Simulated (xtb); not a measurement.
xtb input (GFN2-xTB):

```bash
xtb mol.xyz --gfn 2 --sp --chrg 1 --uhf 1
```
mol.xyz:
```
3

C     -0.00000000    -0.00000000    -0.49689011
N      0.00000000     0.00000000     0.64927938
H     -0.00000000    -0.00000000    -1.56361504
```

Output:

```
-----------------------------------------------------------
     |                   =====================                   |
     |                           x T B                           |
     |                   =====================                   |
     |                         S. Grimme                         |
     |          Mulliken Center for Theoretical Chemistry        |
     |                    University of Bonn                     |
      -----------------------------------------------------------

   xtb is free software: you can redistribute it and/or modify it under
   the terms of the GNU Lesser General Public License as published by
   the Free Software Foundation, either version 3 of the License, or
   (at your option) any later version.

   xtb is distributed in the hope that it will be useful,
   but WITHOUT ANY WARRANTY; without even the implied warranty of
   MERCHANTABILITY or FITNESS FOR A PARTICULAR PURPOSE.  See the
   GNU Lesser General Public License for more details.

   Cite this work as:
   * C. Bannwarth, E. Caldeweyher, S. Ehlert, A. Hansen, P. Pracht,
     J. Seibert, S. Spicher, S. Grimme, WIREs Comput. Mol. Sci., 2020, 11,
     e01493. DOI: 10.1002/wcms.1493

   for GFN2-xTB:
   * C. Bannwarth, S. Ehlert and S. Grimme., J. Chem. Theory Comput., 2019,
     15, 1652-1671. DOI: 10.1021/acs.jctc.8b01176
   for GFN1-xTB:
   * S. Grimme, C. Bannwarth, P. Shushkov, J. Chem. Theory Comput., 2017,
     13, 1989-2009. DOI: 10.1021/acs.jctc.7b00118
   for GFN0-xTB:
   * P. Pracht, E. Caldeweyher, S. Ehlert, S. Grimme, ChemRxiv, 2019, preprint.
     DOI: 10.26434/chemrxiv.8326202.v1
   for GFN-FF:
   * S. Spicher and S. Grimme, Angew. Chem. Int. Ed., 2020, 59, 15665-15673.
     DOI: 10.1002/anie.202004239

   for ALPB and GBSA implicit solvation:
   * S. Ehlert, M. Stahn, S. Spicher, S. Grimme, J. Chem. Theory Comput.,
     2021, 17, 4250-4261. DOI: 10.1021/acs.jctc.1c00471

   for ddCOSMO and CPCM-X implicit solvation:
   * M. Stahn, S. Ehlert, S. Grimme, J. Phys. Chem. A,
     2023, XX, XXXX-XXXX. DOI: 10.1021/acs.jpca.3c04382

   for DFT-D4:
   * E. Caldeweyher, C. Bannwarth and S. Grimme, J. Chem. Phys., 2017,
     147, 034112. DOI: 10.1063/1.4993215
   * E. Caldeweyher, S. Ehlert, A. Hansen, H. Neugebauer, S. Spicher,
     C. Bannwarth and S. Grimme, J. Chem. Phys., 2019, 150, 154122.
     DOI: 10.1063/1.5090222
   * E. Caldeweyher, J.-M. Mewes, S. Ehlert and S. Grimme, Phys. Chem. Chem. Phys.
     2020, 22, 8499-8512. DOI: 10.1039/D0CP00502A

   for sTDA-xTB:
   * S. Grimme and C. Bannwarth, J. Chem. Phys., 2016, 145, 054103.
     DOI: 10.1063/1.4959605

   in the mass-spec context:
   * V. Asgeirsson, C. Bauer and S. Grimme, Chem. Sci., 2017, 8, 4879.
     DOI: 10.1039/c7sc00601b
   * J. Koopman and S. Grimme, ACS Omega 2019, 4, 12, 15120-15133.
     DOI: 10.1021/acsomega.9b02011

   for metadynamics refer to:
   * S. Grimme, J. Chem. Theory Comput., 2019, 155, 2847-2862
     DOI: 10.1021/acs.jctc.9b00143

   for SPH calculations refer to:
   * S. Spicher and S. Grimme, J. Chem. Theory Comput., 2021, 17, 1701-1714
     DOI: 10.1021/acs.jctc.0c01306

   for ONIOM refer to:
   * C. Plett, A. Katbashev, S. Ehlert, S. Grimme, M. Bursch,
     Phys. Chem. Chem. Phys., 2023, 25, 17860-17868. DOI: 10.1039/D3CP02178E

   for DIPRO refer to:
   * J. Kohn, N. Gildemeister, S. Grimme, D. Fazzi, A. Hansen,
     J. Chem. Phys., 2023, just accepted.

   for PTB refer to:
   * S. Grimme, M. Mueller, A. Hansen, J. Chem. Phys., 2023, 158, 124111.
     DOI: 10.1063/5.0137838

   with help from (in alphabetical order)
   P. Atkinson, C. Bannwarth, F. Bohle, G. Brandenburg, E. Caldeweyher
   M. Checinski, S. Dohm, S. Ehlert, S. Ehrlich, I. Gerasimov, C. Hölzer
   A. Katbashev, J. Kohn, J. Koopman, C. Lavigne, S. Lehtola, F. März, M. Müller,
   F. Musil, H. Neugebauer, J. Pisarek, C. Plett, P. Pracht, F. Pultar,
   J. Seibert, P. Shushkov, S. Spicher, M. Stahn, M. Steiner, T. Strunk,
   J. Stückrath, T. Rose, and J. Unsleber

   ID    Z sym.   atoms
    1    6 C      1
    2    7 N      2
    3    1 H      3

           -------------------------------------------------
          |                Calculation Setup                |
           -------------------------------------------------

           -------------------------------------------------
          |                 G F N 2 - x T B                 |
           -------------------------------------------------

        Reference                      10.1021/acs.jctc.8b01176
      * Hamiltonian:
        H0-scaling (s, p, d)           1.850000    2.230000    2.230000
        zeta-weighting                 0.500000
      * Dispersion:
        s8                             2.700000
        a1                             0.520000
        a2                             5.000000
        s9                             5.000000
      * Repulsion:
        kExp                           1.500000    1.000000
        rExp                           1.000000
      * Coulomb:
        alpha                          2.000000
        third order                    shell-resolved
        anisotropic                    true
        a3                             3.000000
        a5                             4.000000
        cn-shift                       1.200000
        cn-exp                         4.000000
        max-rad                        5.000000

          ...................................................
          :                      SETUP                      :
          :.................................................:
          :  # basis functions                   9          :
          :  # atomic orbitals                   9          :
          :  # shells                            5          :
          :  # electrons                         9          :
          :  max. iterations                   250          :
          :  Hamiltonian                  GFN2-xTB          :
          :  restarted?                      false          :
          :  GBSA solvation                  false          :
          :  PC potential                    false          :
          :  electronic temp.          300.0000000     K    :
          :  accuracy                    1.0000000          :
          :  -> integral cutoff          0.2500000E+02      :
          :  -> integral neglect         0.1000000E-07      :
          :  -> SCF convergence          0.1000000E-05 Eh   :
          :  -> wf. convergence          0.1000000E-03 e    :
          :  Broyden damping             0.4000000          :
          :  net charge                          1          :
          :  unpaired electrons                  1          :
          ...................................................

 iter      E             dE          RMSdq      gap      omega  full diag
   1     -4.7149149 -0.471491E+01  0.131E+01    5.53       0.0  T
   2     -4.5435964  0.171319E+00  0.122E+01    7.09       1.0  T
   3     -4.9670470 -0.423451E+00  0.585E+00    6.11       1.0  T
   4     -4.9767191 -0.967212E-02  0.118E+00    6.20       1.0  T
   5     -4.9797804 -0.306130E-02  0.316E-01    6.16       1.0  T
   6     -4.9797847 -0.423623E-05  0.146E-01    6.21       1.0  T
   7     -4.9798140 -0.293075E-04  0.466E-02    6.19       1.2  T
   8     -4.9798204 -0.637367E-05  0.177E-02    6.20       3.3  T
   9     -4.9798212 -0.830614E-06  0.153E-03    6.20      37.7  T
  10     -4.9798212 -0.103340E-08  0.829E-05    6.20     696.7  T
  11     -4.9798212 -0.592149E-11  0.223E-05    6.20    2587.0  T

   *** convergence criteria satisfied after 11 iterations ***

         #    Occupation            Energy/Eh            Energy/eV
      -------------------------------------------------------------
         1        2.0000           -1.0349161             -28.1615
         2        2.0000           -0.9302626             -25.3137
         3        2.0000           -0.8839673             -24.0540
         4        2.0000           -0.8839673             -24.0540
         5        1.0000           -0.8374029             -22.7869 (HOMO)
         6                         -0.6096816             -16.5903 (LUMO)
         7                         -0.6096816             -16.5903
         8                         -0.2013797              -5.4798
         9                          0.7292000              19.8425
      -------------------------------------------------------------
                  HL-Gap            0.2277213 Eh            6.1966 eV
             Fermi-level           -0.7919553 Eh          -21.5502 eV

 SCC (total)                   0 d,  0 h,  0 min,  0.001 sec
 SCC setup                      ...        0 min,  0.000 sec (  4.064%)
 Dispersion                     ...        0 min,  0.000 sec (  1.434%)
 classical contributions        ...        0 min,  0.000 sec (  0.726%)
 integral evaluation            ...        0 min,  0.000 sec (  7.859%)
 iterations                     ...        0 min,  0.001 sec ( 57.864%)
 molecular gradient             ...        0 min,  0.000 sec ( 19.029%)
 printout                       ...        0 min,  0.000 sec (  8.304%)

         :::::::::::::::::::::::::::::::::::::::::::::::::::::
         ::                     SUMMARY                     ::
         :::::::::::::::::::::::::::::::::::::::::::::::::::::
         :: total energy              -4.858843205309 Eh    ::
         :: gradient norm              0.095561031280 Eh/a0 ::
         :: HOMO-LUMO gap              6.196612892182 eV    ::
         ::.................................................::
         :: SCC energy                -4.979821195762 Eh    ::
         :: -> isotropic ES            0.178778221226 Eh    ::
         :: -> anisotropic ES         -0.024775906670 Eh    ::
         :: -> anisotropic XC          0.019597793193 Eh    ::
         :: -> dispersion             -0.000308125038 Eh    ::
         :: repulsion energy           0.120977990453 Eh    ::
         :: add. restraining           0.000000000000 Eh    ::
         :: total charge               1.000000000023 e     ::
         :::::::::::::::::::::::::::::::::::::::::::::::::::::

           -------------------------------------------------
          |                Property Printout                |
           -------------------------------------------------

    * Orbital Energies and Occupations

         #    Occupation            Energy/Eh            Energy/eV
      -------------------------------------------------------------
         1        2.0000           -1.0349161             -28.1615
         2        2.0000           -0.9302626             -25.3137
         3        2.0000           -0.8839673             -24.0540
         4        2.0000           -0.8839673             -24.0540
         5        1.0000           -0.8374029             -22.7869 (HOMO)
         6                         -0.6096816             -16.5903 (LUMO)
         7                         -0.6096816             -16.5903
         8                         -0.2013797              -5.4798
         9                          0.7292000              19.8425
      -------------------------------------------------------------
                  HL-Gap            0.2277213 Eh            6.1966 eV
             Fermi-level           -0.7919553 Eh          -21.5502 eV

     #   Z          covCN         q      C6AA      α(0)
     1   6 C        1.837     0.171    27.047     8.402
     2   7 N        0.910     0.423    14.919     5.586
     3   1 H        0.927     0.406     0.465     1.066

 Mol. C6AA /au·bohr⁶  :         94.680878
 Mol. C8AA /au·bohr⁸  :       2343.597023
 Mol. α(0) /au        :         15.054442

Wiberg/Mayer (AO) data.
largest (>0.10) Wiberg bond orders for each atom

 ---------------------------------------------------------------------------
Note: The following floating-point exceptions are signalling: IEEE_DENORMAL
normal termination of xtb
     #   Z sym  total        # sym  WBO       # sym  WBO       # sym  WBO
 ---------------------------------------------------------------------------
     1   6 C    3.833 --     2 N    3.126     3 H    0.707
     2   7 N    3.237 --     1 C    3.126     3 H    0.110
     3   1 H    0.817 --     1 C    0.707     2 N    0.110
 ---------------------------------------------------------------------------

Topologies differ in total number of bonds
Writing topology from bond orders to xtbtopo.mol

molecular dipole:
                 x           y           z       tot (Debye)
 q only:        0.000       0.000      -0.842
   full:        0.000      -0.000      -0.966       2.456
molecular quadrupole (traceless):
                xx          xy          yy          xz          yz          zz
 q only:       -2.167       0.000      -2.167       0.000       0.000       4.334
  q+dip:       -3.594       0.000      -3.594       0.000       0.000       7.189
   full:       -2.673      -0.000      -2.673       0.000       0.000       5.345

           -------------------------------------------------
          | TOTAL ENERGY               -4.858843205309 Eh   |
          | GRADIENT NORM               0.095561031280 Eh/α |
          | HOMO-LUMO GAP               6.196612892182 eV   |
           -------------------------------------------------

------------------------------------------------------------------------
------------------------------------------------------------------------
 total:
 SCF:
```
